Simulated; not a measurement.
# Al2 (triplet): PBE, BLYP, r2SCAN, B97M-V, PBE0, B3LYP over vertical spin and charge gaps, def2-QZVPP

Aim: run Al2 (triplet) with these functionals over vertical spin and charge gaps, and hold them against the top wave-function level at the same points.

Program: an electronic-structure code, Gaussian basis. Level of theory: def2-QZVPP, all electrons in the functionals. These are calculated values, not measurements.

To be run: PBE, BLYP, r2SCAN, B97M-V, PBE0, B3LYP, at charge 0, triplet; charge 0, singlet; charge 0, quintet; charge 1, doublet; charge 1, quartet.

2 further runs of the same task are left out: 2 set aside as unsound or not needed.

**1. The geometry**

The geometry is a PBE0/def2-TZVP stationary point (not a proven minimum).

2 atoms, charge 0, spin multiplicity 3.

Atoms are counted from 1 here; the program's logs count them from 0.

Bond lengths: Al1–Al2 2.479 Å.

No dispersion term is added; B97M-V holds VV10 nonlocal correlation. B3LYP takes the VWN-RPA correlation.

The geometry shown and the zero of energy belong to the point charge 0, triplet. The yardstick, UCCSD(T), and other wave-function levels (R restricted, U unrestricted, valence and pair active spaces) come from earlier runs.

**2. PBE, charge 0, triplet**

Input file in.yaml:

```yaml
crystal:
  periodic: [false, false, false]
  atoms:
    - {symbol: Al, position_ang: [0.000000, 0.000000, 0.000000]}
    - {symbol: Al, position_ang: [0.000000, 0.000000, 2.478843]}
basis:
  gaussian: {orbitals: "def2-QZVPP.json"}
magnetization: {spin_polarized: true, initial_magnetization: 2}
hamiltonian: {xc: {name: PBE}}
output: {orbitals: {seedname: orbitals}}
```

Started as:

```sh
> dft run in.yaml --threads 2 --pin off --events-out ev --progress --plain --max-ram 24576MiB --backend cuda --devices 0, --max-vram 18GiB
```

Log, cut to the lines that bear on the results:

```text
Functional definition: PBE
  name "PBE"
  cite "Perdew, Burke & Ernzerhof, Phys. Rev. Lett. 77, 3865 (1996) doi:10.1103/PhysRevLett.77.3865"
  parent pbe
[...]
692 factors; their error is unknown
[...]
mean field -13184.78318322 eV, -484.5318450162 hartree, gradient 3.4e-6 eV, S^2 2.008916; 5 other end points of the search recorded, 0 dependent functions left out
reference -13184.78322225 eV, -484.5318464506 hartree; 14, 12 occupied and 126, 128 virtual orbitals, 692 factors
Total energy: -13184.78322225 eV, -484.5318464506 hartree
```

It took 40 s on 1 × H100 (card shared with other runs) with 2 threads of AMD EPYC 7R13, shared host; peak host memory 0.79 GiB.

From the report: ⟨S²⟩ of the determinant 2.009 (pure triplet: 2.00).

**3. PBE, charge 0, singlet**

in.yaml: that of step 2 with these lines changed.

```diff
@@ -7,3 +7,3 @@
   gaussian: {orbitals: "def2-QZVPP.json"}
-magnetization: {spin_polarized: true, initial_magnetization: 2}
+magnetization: {spin_polarized: true, initial_magnetization: 0}
 hamiltonian: {xc: {name: PBE}}
```

The command is unchanged.

Log, cut to the lines that bear on the results:

```text
Functional definition: PBE
  name "PBE"
  cite "Perdew, Burke & Ernzerhof, Phys. Rev. Lett. 77, 3865 (1996) doi:10.1103/PhysRevLett.77.3865"
  parent pbe
[...]
692 factors; their error is unknown
[...]
mean field -13184.63340768 eV, -484.5263408666 hartree, gradient 1.2e-6 eV, S^2 1.012405; 16 other end points of the search recorded, 0 dependent functions left out
reference -13184.63344369 eV, -484.5263421901 hartree; 13, 13 occupied and 127, 127 virtual orbitals, 692 factors
Total energy: -13184.63344369 eV, -484.5263421901 hartree
```

Run time: 23 s. Hardware: 1 × H100 (card shared with other runs) with 2 threads of AMD EPYC 7R13, shared host; peak host memory 0.8 GiB.

From the report: ⟨S²⟩ of the determinant 1.012 (pure singlet: 0.00). The determinant is far from a pure spin state, so its energy mixes those of several spin states (harmless only where they are near-degenerate, as at dissociation).

From charge 0, triplet: +3.5 kcal/mol.

**4. PBE, charge 0, quintet**

in.yaml: that of step 3 with these lines changed.

```diff
@@ -7,3 +7,3 @@
   gaussian: {orbitals: "def2-QZVPP.json"}
-magnetization: {spin_polarized: true, initial_magnetization: 0}
+magnetization: {spin_polarized: true, initial_magnetization: 4}
 hamiltonian: {xc: {name: PBE}}
```

Launched as before.

Log, cut to the lines that bear on the results:

```text
Functional definition: PBE
  name "PBE"
  cite "Perdew, Burke & Ernzerhof, Phys. Rev. Lett. 77, 3865 (1996) doi:10.1103/PhysRevLett.77.3865"
  parent pbe
[...]
692 factors; their error is unknown
[...]
mean field -13183.11528231 eV, -484.4705507885 hartree, gradient 1.7e-5 eV, S^2 6.000564; 0 other end points of the search recorded, 0 dependent functions left out
reference -13183.11532306 eV, -484.4705522860 hartree; 15, 11 occupied and 125, 129 virtual orbitals, 692 factors
Total energy: -13183.11532306 eV, -484.4705522860 hartree
```

Wall time 7 s (1 × H100 (card shared with other runs) with 2 threads of AMD EPYC 7R13, shared host); peak host memory 0.77 GiB.

From the report: ⟨S²⟩ of the determinant 6.001 (pure quintet: 6.00).

From charge 0, triplet: +38.5 kcal/mol.

**5. PBE, charge 1, doublet**

in.yaml: that of step 4 with these lines changed.

```diff
@@ -7,3 +7,4 @@
   gaussian: {orbitals: "def2-QZVPP.json"}
-magnetization: {spin_polarized: true, initial_magnetization: 4}
+total_charge: 1
+magnetization: {spin_polarized: true, initial_magnetization: 1}
 hamiltonian: {xc: {name: PBE}}
```

Same command.

Log, cut to the lines that bear on the results:

```text
Functional definition: PBE
  name "PBE"
  cite "Perdew, Burke & Ernzerhof, Phys. Rev. Lett. 77, 3865 (1996) doi:10.1103/PhysRevLett.77.3865"
  parent pbe
[...]
692 factors; their error is unknown
[...]
mean field -13178.10542230 eV, -484.2864418289 hartree, gradient 2.8e-6 eV, S^2 0.755544; 7 other end points of the search recorded, 0 dependent functions left out
reference -13178.10546576 eV, -484.2864434261 hartree; 13, 12 occupied and 127, 128 virtual orbitals, 692 factors
Total energy: -13178.10546576 eV, -484.2864434261 hartree
```

It took 3.1 s on 1 × H100 (card shared with other runs) with 2 threads of AMD EPYC 7R13, shared host; peak host memory 0.78 GiB.

From the report: ⟨S²⟩ of the determinant 0.756 (pure doublet: 0.75).

From charge 0, triplet: +154.0 kcal/mol.

**6. PBE, charge 1, quartet**

in.yaml: that of step 5 with these lines changed.

```diff
@@ -8,3 +8,3 @@
 total_charge: 1
-magnetization: {spin_polarized: true, initial_magnetization: 1}
+magnetization: {spin_polarized: true, initial_magnetization: 3}
 hamiltonian: {xc: {name: PBE}}
```

Same command.

Log, cut to the lines that bear on the results:

```text
Functional definition: PBE
  name "PBE"
  cite "Perdew, Burke & Ernzerhof, Phys. Rev. Lett. 77, 3865 (1996) doi:10.1103/PhysRevLett.77.3865"
  parent pbe
[...]
692 factors; their error is unknown
[...]
mean field -13176.15989145 eV, -484.2149448889 hartree, gradient 2.8e-6 eV, S^2 3.751644; 6 other end points of the search recorded, 0 dependent functions left out
reference -13176.15994106 eV, -484.2149467119 hartree; 14, 11 occupied and 126, 129 virtual orbitals, 692 factors
Total energy: -13176.15994106 eV, -484.2149467119 hartree
```

Wall time 6.5 s (1 × H100 (card shared with other runs) with 2 threads of AMD EPYC 7R13, shared host); peak host memory 0.79 GiB.

From the report: ⟨S²⟩ of the determinant 3.752 (pure quartet: 3.75).

From charge 0, triplet: +198.9 kcal/mol.

**7. BLYP, charge 0, triplet**

Input file in.yaml:

```yaml
crystal:
  periodic: [false, false, false]
  atoms:
    - {symbol: Al, position_ang: [0.000000, 0.000000, 0.000000]}
    - {symbol: Al, position_ang: [0.000000, 0.000000, 2.478843]}
basis:
  gaussian: {orbitals: "def2-QZVPP.json"}
magnetization: {spin_polarized: true, initial_magnetization: 2}
hamiltonian: {xc: {name: BLYP}}
```

Same command.

Log, cut to the lines that bear on the results:

```text
Functional definition: BLYP
  name "BLYP"
  cite "Becke, Phys. Rev. A 38, 3098 (1988) doi:10.1103/PhysRevA.38.3098"
  cite "Lee, Yang & Parr, Phys. Rev. B 37, 785 (1988) doi:10.1103/PhysRevB.37.785"
[...]
692 factors; their error is unknown
[...]
mean field -13192.43015946 eV, -484.8128662099 hartree, gradient 4.3e-6 eV, S^2 2.005438; 4 other end points of the search recorded, 0 dependent functions left out
reference -13192.43039709 eV, -484.8128749427 hartree; 14, 12 occupied and 126, 128 virtual orbitals, 692 factors
Total energy: -13192.43039709 eV, -484.8128749427 hartree
```

It took 17 s on 1 × H100 (card shared with other runs) with 2 threads of AMD EPYC 7R13, shared host; peak host memory 0.79 GiB.

From the report: ⟨S²⟩ of the determinant 2.005 (pure triplet: 2.00).

**8. BLYP, charge 0, singlet**

in.yaml: that of step 7 with these lines changed.

```diff
@@ -7,3 +7,3 @@
   gaussian: {orbitals: "def2-QZVPP.json"}
-magnetization: {spin_polarized: true, initial_magnetization: 2}
+magnetization: {spin_polarized: true, initial_magnetization: 0}
 hamiltonian: {xc: {name: BLYP}}
```

Same command.

Log, cut to the lines that bear on the results:

```text
Functional definition: BLYP
  name "BLYP"
  cite "Becke, Phys. Rev. A 38, 3098 (1988) doi:10.1103/PhysRevA.38.3098"
  cite "Lee, Yang & Parr, Phys. Rev. B 37, 785 (1988) doi:10.1103/PhysRevB.37.785"
[...]
692 factors; their error is unknown
[...]
mean field -13192.34201887 eV, -484.8096271029 hartree, gradient 7.6e-7 eV, S^2 1.008348; 18 other end points of the search recorded, 0 dependent functions left out
reference -13192.34225379 eV, -484.8096357362 hartree; 13, 13 occupied and 127, 127 virtual orbitals, 692 factors
Total energy: -13192.34225379 eV, -484.8096357362 hartree
```

Run time: 10 s. Hardware: 1 × H100 (card shared with other runs) with 2 threads of AMD EPYC 7R13, shared host; peak host memory 0.8 GiB.

From the report: ⟨S²⟩ of the determinant 1.008 (pure singlet: 0.00). The determinant is far from a pure spin state, so its energy mixes those of several spin states (harmless only where they are near-degenerate, as at dissociation).

From charge 0, triplet: +2.0 kcal/mol.

**9. BLYP, charge 0, quintet**

in.yaml: that of step 8 with these lines changed.

```diff
@@ -7,3 +7,3 @@
   gaussian: {orbitals: "def2-QZVPP.json"}
-magnetization: {spin_polarized: true, initial_magnetization: 0}
+magnetization: {spin_polarized: true, initial_magnetization: 4}
 hamiltonian: {xc: {name: BLYP}}
```

Same command.

Log, cut to the lines that bear on the results:

```text
Functional definition: BLYP
  name "BLYP"
  cite "Becke, Phys. Rev. A 38, 3098 (1988) doi:10.1103/PhysRevA.38.3098"
  cite "Lee, Yang & Parr, Phys. Rev. B 37, 785 (1988) doi:10.1103/PhysRevB.37.785"
[...]
692 factors; their error is unknown
[...]
mean field -13190.45911164 eV, -484.7404315384 hartree, gradient 2.0e-5 eV, S^2 6.000511; 0 other end points of the search recorded, 0 dependent functions left out
reference -13190.45935092 eV, -484.7404403318 hartree; 15, 11 occupied and 125, 129 virtual orbitals, 692 factors
Total energy: -13190.45935092 eV, -484.7404403318 hartree
```

It took 34 s on 1 × H100 (card shared with other runs) with 2 threads of AMD EPYC 7R13, shared host; peak host memory 0.77 GiB.

From the report: ⟨S²⟩ of the determinant 6.001 (pure quintet: 6.00).

From charge 0, triplet: +45.5 kcal/mol.

**10. BLYP, charge 1, doublet**

in.yaml: that of step 9 with these lines changed.

```diff
@@ -7,3 +7,4 @@
   gaussian: {orbitals: "def2-QZVPP.json"}
-magnetization: {spin_polarized: true, initial_magnetization: 4}
+total_charge: 1
+magnetization: {spin_polarized: true, initial_magnetization: 1}
 hamiltonian: {xc: {name: BLYP}}
```

The command is unchanged.

Log, cut to the lines that bear on the results:

```text
Functional definition: BLYP
  name "BLYP"
  cite "Becke, Phys. Rev. A 38, 3098 (1988) doi:10.1103/PhysRevA.38.3098"
  cite "Lee, Yang & Parr, Phys. Rev. B 37, 785 (1988) doi:10.1103/PhysRevB.37.785"
[...]
692 factors; their error is unknown
[...]
mean field -13186.06884706 eV, -484.5790922911 hartree, gradient 2.4e-6 eV, S^2 0.753743; 7 other end points of the search recorded, 0 dependent functions left out
reference -13186.06911468 eV, -484.5791021257 hartree; 13, 12 occupied and 127, 128 virtual orbitals, 692 factors
Total energy: -13186.06911468 eV, -484.5791021257 hartree
```

Wall time 3.7 s (1 × H100 (card shared with other runs) with 2 threads of AMD EPYC 7R13, shared host); peak host memory 0.78 GiB.

From the report: ⟨S²⟩ of the determinant 0.754 (pure doublet: 0.75).

From charge 0, triplet: +146.7 kcal/mol.

**11. BLYP, charge 1, quartet**

in.yaml: that of step 10 with these lines changed.

```diff
@@ -8,3 +8,3 @@
 total_charge: 1
-magnetization: {spin_polarized: true, initial_magnetization: 1}
+magnetization: {spin_polarized: true, initial_magnetization: 3}
 hamiltonian: {xc: {name: BLYP}}
```

The command is unchanged.

Log, cut to the lines that bear on the results:

```text
Functional definition: BLYP
  name "BLYP"
  cite "Becke, Phys. Rev. A 38, 3098 (1988) doi:10.1103/PhysRevA.38.3098"
  cite "Lee, Yang & Parr, Phys. Rev. B 37, 785 (1988) doi:10.1103/PhysRevB.37.785"
[...]
692 factors; their error is unknown
[...]
mean field -13183.87186488 eV, -484.4983546849 hartree, gradient 1.6e-6 eV, S^2 3.751588; 6 other end points of the search recorded, 0 dependent functions left out
reference -13183.87213647 eV, -484.4983646658 hartree; 14, 11 occupied and 126, 129 virtual orbitals, 692 factors
Total energy: -13183.87213647 eV, -484.4983646658 hartree
```

Run time: 3.8 s. Hardware: 1 × H100 (card shared with other runs) with 2 threads of AMD EPYC 7R13, shared host; peak host memory 0.78 GiB.

From the report: ⟨S²⟩ of the determinant 3.752 (pure quartet: 3.75).

From charge 0, triplet: +197.4 kcal/mol.

**12. r2SCAN, charge 0, triplet**

Input file in.yaml:

```yaml
crystal:
  periodic: [false, false, false]
  atoms:
    - {symbol: Al, position_ang: [0.000000, 0.000000, 0.000000]}
    - {symbol: Al, position_ang: [0.000000, 0.000000, 2.478843]}
basis:
  gaussian: {orbitals: "def2-QZVPP.json"}
magnetization: {spin_polarized: true, initial_magnetization: 2}
hamiltonian: {xc: {name: r2SCAN}}
```

The command is unchanged.

Log, cut to the lines that bear on the results:

```text
Functional definition: r2SCAN
  name "r2SCAN"
  cite "Furness, Kaplan, Ning, Perdew & Sun, J. Phys. Chem. Lett. 11, 8208 (2020) doi:10.1021/acs.jpclett.0c02405"
  cite "Furness, Kaplan, Ning, Perdew & Sun, J. Phys. Chem. Lett. 11, 9248 (2020) doi:10.1021/acs.jpclett.0c03077"
  parent r2scan
[...]
692 factors; their error is unknown
[...]
mean field -13190.38350102 eV, -484.7376528993 hartree, gradient 2.7e-6 eV, S^2 2.017857; 5 other end points of the search recorded, 0 dependent functions left out
reference -13190.38352602 eV, -484.7376538180 hartree; 14, 12 occupied and 126, 128 virtual orbitals, 692 factors
Total energy: -13190.38352602 eV, -484.7376538180 hartree
```

Run time: 14 s. Hardware: 1 × H100 (card shared with other runs) with 2 threads of AMD EPYC 7R13, shared host; peak host memory 0.82 GiB.

From the report: ⟨S²⟩ of the determinant 2.018 (pure triplet: 2.00).

**13. r2SCAN, charge 0, singlet**

in.yaml: that of step 12 with these lines changed.

```diff
@@ -7,3 +7,3 @@
   gaussian: {orbitals: "def2-QZVPP.json"}
-magnetization: {spin_polarized: true, initial_magnetization: 2}
+magnetization: {spin_polarized: true, initial_magnetization: 0}
 hamiltonian: {xc: {name: r2SCAN}}
```

Launched as before.

Log, cut to the lines that bear on the results:

```text
Functional definition: r2SCAN
  name "r2SCAN"
  cite "Furness, Kaplan, Ning, Perdew & Sun, J. Phys. Chem. Lett. 11, 8208 (2020) doi:10.1021/acs.jpclett.0c02405"
  cite "Furness, Kaplan, Ning, Perdew & Sun, J. Phys. Chem. Lett. 11, 9248 (2020) doi:10.1021/acs.jpclett.0c03077"
  parent r2scan
[...]
692 factors; their error is unknown
[...]
mean field -13190.29985041 eV, -484.7345787962 hartree, gradient 1.7e-6 eV, S^2 1.027270; 13 other end points of the search recorded, 0 dependent functions left out
reference -13190.29987591 eV, -484.7345797334 hartree; 13, 13 occupied and 127, 127 virtual orbitals, 692 factors
Total energy: -13190.29987591 eV, -484.7345797334 hartree
```

It took 12 s on 1 × H100 (card shared with other runs) with 2 threads of AMD EPYC 7R13, shared host; peak host memory 0.83 GiB.

From the report: ⟨S²⟩ of the determinant 1.027 (pure singlet: 0.00). The determinant is far from a pure spin state, so its energy mixes those of several spin states (harmless only where they are near-degenerate, as at dissociation).

From charge 0, triplet: +1.9 kcal/mol.

**14. r2SCAN, charge 0, quintet**

in.yaml: that of step 13 with these lines changed.

```diff
@@ -7,3 +7,3 @@
   gaussian: {orbitals: "def2-QZVPP.json"}
-magnetization: {spin_polarized: true, initial_magnetization: 0}
+magnetization: {spin_polarized: true, initial_magnetization: 4}
 hamiltonian: {xc: {name: r2SCAN}}
```

The command is unchanged.

Log, cut to the lines that bear on the results:

```text
Functional definition: r2SCAN
  name "r2SCAN"
  cite "Furness, Kaplan, Ning, Perdew & Sun, J. Phys. Chem. Lett. 11, 8208 (2020) doi:10.1021/acs.jpclett.0c02405"
  cite "Furness, Kaplan, Ning, Perdew & Sun, J. Phys. Chem. Lett. 11, 9248 (2020) doi:10.1021/acs.jpclett.0c03077"
  parent r2scan
[...]
692 factors; their error is unknown
[...]
mean field -13189.02866925 eV, -484.6878637502 hartree, gradient 3.6e-5 eV, S^2 6.000905; 1 other end points of the search recorded, 0 dependent functions left out
reference -13189.02869379 eV, -484.6878646522 hartree; 15, 11 occupied and 125, 129 virtual orbitals, 692 factors
Total energy: -13189.02869379 eV, -484.6878646522 hartree
```

It took 12 s on 1 × H100 (card shared with other runs) with 2 threads of AMD EPYC 7R13, shared host; peak host memory 0.8 GiB.

From the report: ⟨S²⟩ of the determinant 6.001 (pure quintet: 6.00).

From charge 0, triplet: +31.2 kcal/mol.

**15. r2SCAN, charge 1, doublet**

in.yaml: that of step 14 with these lines changed.

```diff
@@ -7,3 +7,4 @@
   gaussian: {orbitals: "def2-QZVPP.json"}
-magnetization: {spin_polarized: true, initial_magnetization: 4}
+total_charge: 1
+magnetization: {spin_polarized: true, initial_magnetization: 1}
 hamiltonian: {xc: {name: r2SCAN}}
```

Same command.

Log, cut to the lines that bear on the results:

```text
Functional definition: r2SCAN
  name "r2SCAN"
  cite "Furness, Kaplan, Ning, Perdew & Sun, J. Phys. Chem. Lett. 11, 8208 (2020) doi:10.1021/acs.jpclett.0c02405"
  cite "Furness, Kaplan, Ning, Perdew & Sun, J. Phys. Chem. Lett. 11, 9248 (2020) doi:10.1021/acs.jpclett.0c03077"
  parent r2scan
[...]
692 factors; their error is unknown
[...]
mean field -13183.59050560 eV, -484.4880149221 hartree, gradient 8.8e-6 eV, S^2 0.761473; 8 other end points of the search recorded, 0 dependent functions left out
reference -13183.59052477 eV, -484.4880156265 hartree; 13, 12 occupied and 127, 128 virtual orbitals, 692 factors
Total energy: -13183.59052477 eV, -484.4880156265 hartree
```

Wall time 4.2 s (1 × H100 (card shared with other runs) with 2 threads of AMD EPYC 7R13, shared host); peak host memory 0.81 GiB.

From the report: ⟨S²⟩ of the determinant 0.761 (pure doublet: 0.75).

From charge 0, triplet: +156.7 kcal/mol.

**16. r2SCAN, charge 1, quartet**

in.yaml: that of step 15 with these lines changed.

```diff
@@ -8,3 +8,3 @@
 total_charge: 1
-magnetization: {spin_polarized: true, initial_magnetization: 1}
+magnetization: {spin_polarized: true, initial_magnetization: 3}
 hamiltonian: {xc: {name: r2SCAN}}
```

The command is unchanged.

Log, cut to the lines that bear on the results:

```text
Functional definition: r2SCAN
  name "r2SCAN"
  cite "Furness, Kaplan, Ning, Perdew & Sun, J. Phys. Chem. Lett. 11, 8208 (2020) doi:10.1021/acs.jpclett.0c02405"
  cite "Furness, Kaplan, Ning, Perdew & Sun, J. Phys. Chem. Lett. 11, 9248 (2020) doi:10.1021/acs.jpclett.0c03077"
  parent r2scan
[...]
692 factors; their error is unknown
[...]
mean field -13182.02903869 eV, -484.4306320716 hartree, gradient 1.6e-6 eV, S^2 3.755000; 9 other end points of the search recorded, 0 dependent functions left out
reference -13182.02905924 eV, -484.4306328267 hartree; 14, 11 occupied and 126, 129 virtual orbitals, 692 factors
Total energy: -13182.02905924 eV, -484.4306328267 hartree
```

Run time: 6.5 s. Hardware: 1 × H100 (card shared with other runs) with 2 threads of AMD EPYC 7R13, shared host; peak host memory 0.82 GiB.

From the report: ⟨S²⟩ of the determinant 3.755 (pure quartet: 3.75).

From charge 0, triplet: +192.7 kcal/mol.

**17. B97M-V, charge 0, triplet**

Input file in.yaml:

```yaml
crystal:
  periodic: [false, false, false]
  atoms:
    - {symbol: Al, position_ang: [0.000000, 0.000000, 0.000000]}
    - {symbol: Al, position_ang: [0.000000, 0.000000, 2.478843]}
basis:
  gaussian: {orbitals: "def2-QZVPP.json"}
magnetization: {spin_polarized: true, initial_magnetization: 2}
hamiltonian: {xc: {name: B97M-V}}
```

Launched as before.

Log, cut to the lines that bear on the results:

```text
Functional definition: B97M-V
  name "B97M-V"
  cite "Mardirossian & Head-Gordon, J. Chem. Phys. 142, 074111 (2015) doi:10.1063/1.4907719"
  cite "Becke, J. Chem. Phys. 107, 8554 (1997) doi:10.1063/1.475007"
  cite "Vydrov & Van Voorhis, J. Chem. Phys. 133, 244103 (2010) doi:10.1063/1.3521275"
  # Of w^i u^j: cxij and so on, Table III.
[...]
  gx(w, u) = cx00 + cx01*u + cx02*u^2 + (cx10 + cx11*u)*w
[...]
  gos(w, u) = cos00 + cos01*u + cos03*u^3 + cos10*w + cos32*w^3*u^2
[...]
      + integral(e_c_pw_mod_opposite_spin*gos(b97_w_opposite, b97_u_opposite)) + vv10(b, c)
692 factors; their error is unknown
[...]
mean field -13188.59576063 eV, -484.6719546519 hartree, gradient 5.8e-6 eV, S^2 2.014203; 5 other end points of the search recorded, 0 dependent functions left out
reference -13188.59581674 eV, -484.6719567140 hartree; 14, 12 occupied and 126, 128 virtual orbitals, 692 factors
Total energy: -13188.59581674 eV, -484.6719567140 hartree
```

Run time: 10 s. Hardware: 1 × H100 (card shared with other runs) with 2 threads of AMD EPYC 7R13, shared host; peak host memory 0.85 GiB.

From the report: ⟨S²⟩ of the determinant 2.014 (pure triplet: 2.00).

(Part 1 of 2 ends here.)
